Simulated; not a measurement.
We consider chalcopyrite AgAlS₂, described by LDA (PAW).

Settings: plane-wave cutoff 520 eV, 8×8×8 k mesh, Fermi–Dirac smearing 0.01 eV, no spin polarisation, scalar-relativistic PAW data made under PBE.

Cell (measured lattice):

AgAlS$_{2}$ has the tetragonal space group I-42d (No. 122), the chalcopyrite structure, Pearson symbol tI16. Lattice parameters: a = b = 5.7200 Å, c = 10.1300 Å, α = β = γ = 90.00°. Al on 4b has 4 S at 2.263 Å (tetrahedral). Ag on 4a is surrounded by 4 S at 2.522 Å (tetrahedral). S on 8d sees 2 Al at 2.263 Å and 2 Ag at 2.522 Å (tetrahedral). (Neighbours: up to the widest gap in distance over summed covalent radii, below 1.35, at either atom; cation-cation and far metal-metal contacts left out.)
(The calculation used a cell of 8 atoms; values per cell refer to that cell.)

Problem. What does this level give for the band gap?

Solution. 
band gap: 1.74 eV

Measured, for comparison: band gap 3.6 eV (temperature not stated, not corrected to a static lattice, direct or pseudo-direct at Γ; as tabulated in Ghosh et al. (2024), arXiv:2401.16805).

Note: cell and atoms aren't relaxed at this level (largest force component 0.06 eV/Å, pressure -2.6 GPa).

Spin–orbit coupling is not included.

The computed numbers hold no vibrational or temperature effects.

It cost very roughly 80 core-seconds of CPU time.
